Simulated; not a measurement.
According to plane-wave PAW LDA, K2S in the anti-fluorite structure (Fm-3m) relaxes to a = 7.191 Å. K has 4 nearest neighbours from 3.11 Å (tetrahedral); S has 8 nearest neighbours from 3.11 Å (cubic). Against the elements it lies at -1.15 eV/atom, with no fitted shifts.

It is gapped at this level: 2.31 eV (indirect). The valence maximum lies at X and the conduction minimum at Γ. The electron mass is 0.34 mₑ (isotropic).

An equation-of-state fit gives a bulk modulus of 23.5 GPa. The relaxed-ion elastic constants in GPa are C11 = 39.6, C12 = 15.5, C44 = 9.8. The elastic constants imply a Debye temperature near 246 K. Perturbation theory gives ε∞ = 3.24. Letting the ions move raises it to ε0 = 5.78. Born charges are K +0.95, S -1.90 e. The phonon dispersion is stable (no imaginary branch). Without the LO–TO term the highest mode at Γ lies at 181 cm⁻¹.

Measured, for comparison: a (Å) 7.391 [temperature not stated; as given in Syrotyuk, Shved, Condensed Matter Physics (2015), arXiv:1510.06546] against 7.191; ΔH_f (eV/atom) -1.31 [room temperature; 298 K; as given in Yubo Zhang, Daniil A. Kitchaev, Julia Yang et al., npj Computational Materials (2018), doi:10.1038/s41524-018-0065-z] against -1.15. The calculation is for a static lattice.

The LDA relaxation kept the symmetry of its start. The references are the lowest solids computed at this level, not always the standard phases.

Potentials: the later of the program's two PAW sets.
